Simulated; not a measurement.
# NH3F (doublet): correlated methods under varied settings at distance N1–H4 along a hydrogen transfer = 0.942 Å

Aim: run NH3F (doublet) at one geometry under a spread of methods and options, and see what each costs and gives.

Program: an electronic-structure code, Gaussian basis. Level of theory: the settings change from run to run. These are calculated values, not measurements.

7 further runs of the same task are left out: 1 for a mislabelled method, 6 that didn't finish.

### 1 The geometry

The geometry derives from fragments relaxed apart (PBE0/def2-TZVP) and kept rigid, so it is no stationary point. A hydrogen atom is moved between rigid fragments.

5 atoms, charge 0, spin multiplicity 2.

Atoms are counted from 1 here; the program's logs count them from 0.

Bond lengths: N1–H2 1.012 Å, N1–H3 1.012 Å, N1–H4 0.942 Å. Angles: H2–N1–H3 107.1°, H2–N1–H4 107.1°, H3–N1–H4 107.1°.

### 2 CISD/cc-pVDZ

The input, in.yaml:

```yaml
crystal:
  periodic: [false, false, false]
  atoms:
    - {symbol: N, position_ang: [-1.320612, -0.015822, -0.024626]}
    - {symbol: H, position_ang: [-1.617892, 0.952012, -0.024625]}
    - {symbol: H, position_ang: [-1.617891, -0.418121, 0.855634]}
    - {symbol: H, position_ang: [-0.378612, -0.015821, -0.024626]}
    - {symbol: F, position_ang: [1.165388, -0.015821, -0.024626]}
basis:
  gaussian: {orbitals: cc-pVDZ}
magnetization: {spin_polarized: false, initial_magnetization: 1}
correlation: {active_space: {ras: {orbitals: [7, 1, 33], electrons: 15, max_holes: 2, max_particles: 2}, fixed_orbitals: true}}
accuracy: high
```

Launch:

```sh
> dft run in.yaml --threads 1 --pin off --events-out ev --progress --plain --max-ram 2393MiB
```

The program printed:

```text
Functional definition: HF
  name "HF"
  cite "Fock, Z. Phys. 61, 126 (1930) doi:10.1007/BF01340294"
  parent pbe
  exchange = exact_x
  correlation = 0
877 factors; integrals over basis functions are off by at most 3.5e-9 eV
mean field evaluation 1: about -4227.9807 eV, gradient 3.8e1 eV
mean field evaluation 2: about -4228.0141 eV, gradient 3.8e1 eV
mean field evaluation 4: about -4229.7059 eV, gradient 2.0e1 eV
mean field evaluation 8: about -4230.4053 eV, gradient 3.0e1 eV
mean field evaluation 16: about -4232.5881 eV, gradient 4.9e-1 eV
mean field evaluation 32: about -4232.5076 eV, gradient 4.7e-1 eV
mean field evaluation 64: about -4232.4962 eV, gradient 3.7e-1 eV
mean field evaluation 96: about -4232.6123 eV, gradient 1.7e-1 eV
mean field evaluation 128: about -4232.5076 eV, gradient 4.7e-1 eV
mean field evaluation 160: about -4232.5909 eV, gradient 5.2e-1 eV
mean field -4232.61239310 eV, -155.5456364785 hartree, gradient 3.7e-8 eV, S^2 0.750000; 12 other end points of the search recorded, 0 dependent functions left out
reference -4232.61239310 eV, -155.5456364785 hartree; 10, 9 occupied and 33, 34 virtual orbitals, 877 factors
state -4241.79267151 eV, -155.8830054876 hartree
Total energy: -4241.79267151 eV, -155.8830054876 hartree
```

Run time: 7.5 s. Hardware: 1 thread of Arm Neoverse V1, shared host.

From the report: 70,107 determinants.

### 3 CISD/cc-pVDZ

Edit in.yaml of step 2 so:

```diff
@@ -11,3 +11,3 @@
 magnetization: {spin_polarized: false, initial_magnetization: 1}
-correlation: {active_space: {ras: {orbitals: [7, 1, 33], electrons: 15, max_holes: 2, max_particles: 2}, fixed_orbitals: true}}
-accuracy: high
+correlation: {active_space: {ras: {orbitals: [9, 1, 33], electrons: 19, max_holes: 2, max_particles: 2}, fixed_orbitals: true}}
+output: {forces: true}
```

Launched as before.

The program printed, shortened:

```text
Functional definition: HF
  name "HF"
  cite "Fock, Z. Phys. 61, 126 (1930) doi:10.1007/BF01340294"
  parent pbe
[...]
393 factors; integrals over basis functions are off by at most 1.1e-3 eV
[...]
mean field -4232.61233829 eV, -155.5456344646 hartree, gradient 3.7e-6 eV, S^2 0.750000; 13 other end points of the search recorded, 0 dependent functions left out
reference -4232.61233829 eV, -155.5456344646 hartree; 10, 9 occupied and 33, 34 virtual orbitals, 393 factors
state -4241.90264873 eV, -155.8870470758 hartree
[...]
Total energy: -4241.90264873 eV, -155.8870470758 hartree
Atom 0 at    -1.320612    -0.015822    -0.024626 Å, force    -4.628776    -0.175321    -0.272886 eV/Å
Atom 1 at    -1.617892     0.952012    -0.024625 Å, force    -0.034101     0.154946     0.118229 eV/Å
Atom 2 at    -1.617891    -0.418121     0.855634 Å, force    -0.034101     0.043124     0.190070 eV/Å
Atom 3 at    -0.378612    -0.015821    -0.024626 Å, force     3.579638    -0.062278    -0.096939 eV/Å
Atom 4 at     1.165388    -0.015821    -0.024626 Å, force     1.117340     0.039529     0.061526 eV/Å
Dipole moment:     0.070579     0.171292     0.266618 e Å
```

Run time: 20 s. Hardware: 1 thread of Arm Neoverse V1, shared host.

From the report: 116,087 determinants.

### 4 BCCD on UHF/cc-pVDZ

Edit in.yaml of step 3 so:

```diff
@@ -10,4 +10,4 @@
   gaussian: {orbitals: cc-pVDZ}
-magnetization: {spin_polarized: false, initial_magnetization: 1}
-correlation: {active_space: {ras: {orbitals: [9, 1, 33], electrons: 19, max_holes: 2, max_particles: 2}, fixed_orbitals: true}}
+magnetization: {spin_polarized: true, initial_magnetization: 1}
+correlation: {method: bccd, electrons: outside_noble_gas}
 output: {forces: true}
```

The command is unchanged.

The program printed, shortened:

```text
Functional definition: HF
  name "HF"
  cite "Fock, Z. Phys. 61, 126 (1930) doi:10.1007/BF01340294"
  parent pbe
[...]
393 factors; integrals over basis functions are off by at most 1.1e-3 eV
[...]
mean field -4232.72560056 eV, -155.5497967760 hartree, gradient 2.9e-6 eV, S^2 0.754648; 14 other end points of the search recorded, 0 dependent functions left out
determinant -4232.72560056 eV, -155.5497967760 hartree, with singles and doubles -4242.49703872 eV, -155.9088905050 hartree
determinant -4232.60428225 eV, -155.5453384104 hartree, with singles and doubles -4242.27752762 eV, -155.9008236210 hartree
determinant -4232.58140481 eV, -155.5444976802 hartree, with singles and doubles -4242.24274596 eV, -155.8995454185 hartree
determinant -4232.72560056 eV, -155.5497967760 hartree, with singles and doubles -4242.50917626 eV, -155.9093365514 hartree
[...]
reference -4232.72560056 eV, -155.5497967760 hartree; 8, 7 occupied and 33, 34 virtual orbitals, 393 factors
second order -9.01287911 eV of doubles, -0.00000000 eV of singles
cycle   1  -9.76599239 eV  change    1.8e-2 eV  update   9.2e-3
[...]
cycle  21  -9.76653897 eV  change   -1.7e-8 eV  update   4.7e-8
[...]
Total energy: -4242.49213953 eV, -155.9087104632 hartree
Atom 0 at    -1.320612    -0.015822    -0.024626 Å, force    -4.867446    -0.319967    -0.498029 eV/Å
Atom 1 at    -1.617892     0.952012    -0.024625 Å, force    -0.111053     0.421371     0.140712 eV/Å
Atom 2 at    -1.617891    -0.418121     0.855634 Å, force    -0.111053    -0.047172     0.441733 eV/Å
Atom 3 at    -0.378612    -0.015821    -0.024626 Å, force     4.230154    -0.118693    -0.184749 eV/Å
Atom 4 at     1.165388    -0.015821    -0.024626 Å, force     0.859398     0.064461     0.100333 eV/Å
Dipole moment:     0.016980     0.168935     0.262949 e Å
```

It took 16 s on 1 thread of Arm Neoverse V1, shared host.

From the report: ⟨S²⟩ of the determinant 0.755 (pure doublet: 0.75); correlation -9.7665 eV; largest double amplitude 0.05.

### 5 CCSD(T)/cc-pVDZ

Edit in.yaml of step 4 so:

```diff
@@ -9,5 +9,5 @@
 basis:
-  gaussian: {orbitals: cc-pVDZ}
-magnetization: {spin_polarized: true, initial_magnetization: 1}
-correlation: {method: bccd, electrons: outside_noble_gas}
-output: {forces: true}
+  gaussian: {orbitals: cc-pVDZ, fitting: {mean_field: def2-universal-jkfit}}
+magnetization: {spin_polarized: false, initial_magnetization: 1}
+hamiltonian: {xc: {name: PBE0}}
+correlation: {method: ccsd_t, electrons: outside_noble_gas}
```

Launched as before.

The program printed, shortened:

```text
Functional definition: PBE0
  name "PBE0"
  cite "Adamo & Barone, J. Chem. Phys. 110, 6158 (1999) doi:10.1063/1.478522"
  cite "Perdew, Burke & Ernzerhof, Phys. Rev. Lett. 77, 3865 (1996) doi:10.1103/PhysRevLett.77.3865"
  parent pbe
[...]
208 factors; integrals over basis functions are off by at most 1.9e-1 eV
[...]
mean field -4248.28909056 eV, -156.1217444845 hartree, gradient 3.9e-6 eV, S^2 0.750000; 4 other end points of the search recorded, 0 dependent functions left out
[...]
2 core orbitals not correlated: weight in the atoms' cores, before any rotation towards them, 1.000 or more for the frozen orbitals, at most 0.000 for the correlated occupied ones
reference -4231.40026417 eV, -155.5010915621 hartree; 8, 7 occupied and 33, 34 virtual orbitals, 208 factors
second order -10.25077603 eV of doubles, -0.53968996 eV of singles
cycle   1  -10.52651857 eV  change    -1.0e0 eV  update   5.3e-2
[...]
cycle  20  -11.03651111 eV  change    9.1e-6 eV  update   3.1e-6
perturbative correction -0.17310162 eV, -0.0063613673 hartree
WARN: these amplitudes may be one of several solutions (largest doubles amplitude 0.05, level shift 6.63 eV)
Total energy: -4242.60987690 eV, -155.9130372319 hartree
```

Run time: 6 s. Hardware: 1 thread of Arm Neoverse V1, shared host.

From the report: correlation -11.2096 eV; T1 0.073; largest double amplitude 0.05. The orbitals are Kohn-Sham ones, so correlation energy and T1 don't compare with those on Hartree-Fock orbitals. The report flags that the cluster equations may have other roots.

### 6 The runs in one table

Where basis and cores are those of an earlier UCCSDT(Q)/cc-pVDZ run (-4242.6839 eV), and the state is the same kind, the miss against it is given. † marks a result that the program doubts.

```csv
level,correlated,functions,energy (eV),from UCCSDT(Q) (meV),time
CISD/cc-pVDZ,outside noble gas,43,-4241.7927,891.2,7.5 s
CISD/cc-pVDZ,all,43,-4241.9026,,20 s
BCCD on UHF/cc-pVDZ,outside noble gas,43,-4242.4921,191.8,16 s
CCSD(T)/cc-pVDZ (on PBE0 orbitals) †,outside noble gas,43,-4242.6099,74.0,6 s
```

### 7 Outcome

| quantity | value |
| --- | --- |
| runs | 4 |
| quickest | CCSD(T)/cc-pVDZ (on PBE0 orbitals) †, 6 s |
| slowest | CISD/cc-pVDZ, 20 s |

Total energies in different bases, with other cores or another treatment of relativity can't be set against each other. Among the correlated runs with a miss given, it spans +74 to +891 meV. Cores frozen from Kohn-Sham orbitals shift the total energy.
